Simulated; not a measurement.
**MgNH (singlet): trial inputs and their diagnosis at distance N1–Mg2 = 2.043 Å**

3 inputs are run for MgNH (singlet) as typed; the log has to tell whether the result can be used and what must change.

Program: an electronic-structure code, Gaussian basis. Level of theory: the settings change from run to run. These are calculated values, not measurements.

### 1 What is computed

The geometry derives from a PBE0/def2-TZVP stationary point (not a proven minimum). One bond is set to the value named and the two fragments are kept rigid. Outer-core shells of the metal stay frozen.

3 atoms, charge 0, spin multiplicity 1.

Atoms are counted from 1 here; the program's logs count them from 0.

Bond lengths: N1–Mg2 2.043 Å, N1–H3 1.028 Å. Angles: Mg2–N1–H3 110.2°.

### 2 Try 1

in.yaml reads:

```yaml
crystal:
  periodic: [false, false, false]
  atoms:
    - {symbol: N, position_ang: [0.000000, -0.129615, 1.247277]}
    - {symbol: Mg, position_ang: [0.000000, 0.041451, -0.788549]}
    - {symbol: H, position_ang: [0.000000, 0.801647, 1.682091]}
basis:
  gaussian: {orbitals: "6-31++G**"}
correlation: {active_space: {window: {electrons: 2, orbitals: 2}, states: [{multiplicity: 1, irrep: Sigma, weights: [1]}]}}
```

Run with:

```bash
dft run in.yaml --threads 1 --pin off --events-out ev --progress --plain --max-ram 2393MiB
```

What it wrote:

```text
Functional definition: HF
  name "HF"
  cite "Fock, Z. Phys. 61, 126 (1930) doi:10.1007/BF01340294"
  parent pbe
  exchange = exact_x
  correlation = 0
the irreps are read with x along [0.000, 1.000, 0.000], y along [0.000, 0.000, 1.000] and z along [1.000, 0.000, 0.000] of the geometry given
745 factors; integrals over basis functions are off by at most 1.9e-7 eV
mean field evaluation 1: about -6917.3435 eV, gradient 5.1e1 eV
mean field evaluation 2: about -6917.3549 eV, gradient 5.1e1 eV
mean field evaluation 4: about -6924.3195 eV, gradient 9.2e0 eV
mean field evaluation 8: about -6925.0376 eV, gradient 2.7e-1 eV
mean field evaluation 16: about -6923.1570 eV, gradient 3.9e-1 eV
mean field evaluation 32: about -6925.0352 eV, gradient 3.7e-1 eV
mean field -6925.03852035 eV, -254.4904716632 hartree, gradient 2.2e-6 eV, S^2 0.000000; 7 other end points of the search recorded, 0 dependent functions left out
reference -6925.03852035 eV, -254.4904716632 hartree; 10, 10 occupied and 38, 38 virtual orbitals, 745 factors
Error: the irrep Sigma is not accepted for these orbitals, which take A', A'', or 1 to 2
```

Wall time 0.45 s (1 thread of Arm Neoverse V2, shared host).

What is wrong: The run stopped with an error. The symmetry label isn't in the molecule's group. Cure: name an irrep that the log lists.

### 3 Try 2

in.yaml reads:

```yaml
crystal:
  periodic: [false, false, false]
  atoms:
    - {symbol: N, position_ang: [0.000000, -0.129615, 1.247277]}
    - {symbol: Mg, position_ang: [0.000000, 0.041451, -0.788549]}
    - {symbol: H, position_ang: [0.000000, 0.801647, 1.682091]}
basis:
  gaussian: {orbitals: def2-TZVP}
correlation: {method: fic_mrcisd_q, electrons: outside_noble_gas, active_space: {window: {electrons: 2, orbitals: 2}, states: [{multiplicity: 1, weights: [1, 1]}], root: 2}}
```

Launched as before.

What it wrote:

```text
Error: the active space averages no state 2, counted from zero
```

Wall time 0.03 s (1 thread of Arm Neoverse V2, shared host).

Diagnosis: The run was refused. The root asked for lies beyond the states averaged. Fix: average more states or name a lower root.

### 4 Try 3

in.yaml reads:

```yaml
crystal:
  periodic: [false, false, false]
  atoms:
    - {symbol: N, position_ang: [0.300000, 0.091451, -0.738549]}
    - {symbol: Mg, position_ang: [0.000000, 0.041451, -0.788549]}
    - {symbol: H, position_ang: [0.000000, 0.801647, 1.682091]}
basis:
  gaussian: {orbitals: 6-31G}
magnetization: {spin_polarized: false}
correlation: {method: ccsdt_q, electrons: outside_noble_gas, diis_vectors: 12}
output: {forces: true}
```

Launched as before.

What it wrote, cut to the lines that bear on the results:

```text
Functional definition: HF
  name "HF"
  cite "Fock, Z. Phys. 61, 126 (1930) doi:10.1007/BF01340294"
  parent pbe
[...]
503 factors; integrals over basis functions are off by at most 9.3e-8 eV
[...]
a density is far from that of the atoms, so the factors are made again for it
534 factors; integrals over basis functions are off by at most 2.9e-8 eV
[...]
mean field -5934.01832156 eV, -218.0711510951 hartree, gradient 1.5e-6 eV, S^2 0.000000; 1 other end points of the search recorded, 0 dependent functions left out; unrestricted orbitals would lower it
unrestricted determinant -5935.56695714 eV, -218.1280624031 hartree, S^2 0.9209
6 core orbitals not correlated: weight in the atoms' cores, before any rotation towards them, 0.784 or more for the frozen orbitals, at most 0.171 for the correlated occupied ones
reference -5934.01832156 eV, -218.0711510951 hartree; 4, 4 occupied and 14, 14 virtual orbitals, 534 factors
second order -2.73440512 eV of doubles, -0.00000000 eV of singles
cycle   1  -3.23138883 eV  change   -5.0e-1 eV  update   1.2e-1
[...]
cycle  19  -3.96839670 eV  change    1.6e-8 eV  update   1.1e-7
perturbative correction -0.01767558 eV, -0.0006495657 hartree
[...]
Total energy: -5938.00439383 eV, -218.2176365495 hartree
Atom 0 at     0.300000     0.091451    -0.738549 Å, force  6910.119078  1151.226801  1150.192448 eV/Å
Atom 1 at     0.000000     0.041451    -0.788549 Å, force -6909.937659 -1150.743404 -1148.689436 eV/Å
Atom 2 at     0.000000     0.801647     1.682091 Å, force    -0.181419    -0.483398    -1.503012 eV/Å
Dipole moment:    -0.093757     0.061932     0.236437 e Å
```

Run time: 2 s. Hardware: 1 thread of Arm Neoverse V2, shared host.

What is wrong: The run converged, which proves nothing about the input. One atom lies on top of another. The shortest distance is 0.31 Å, against 1.03 Å in the geometry of step 1. Its energy belongs to another geometry. To mend it, restore its position.

### 5 How the runs ended

```tsv
try	level	ended	cause	time
1	CASSCF(2,2)/6-31++G**	stopped by an error	the symmetry label isn't in the molecule's group	0.45 s
2	MRCISD+Q(2,2)/def2-TZVP	refused	the root asked for lies beyond the states averaged	0.03 s
3	CCSDT(Q) on RHF/6-31G	converged	one atom lies on top of another	2 s
```

1 stopped by an error, 1 refused, 1 converged. The input that converges on a wrong geometry or spin is the dangerous one: no error points at it, so geometry and ⟨S²⟩ have to be checked.
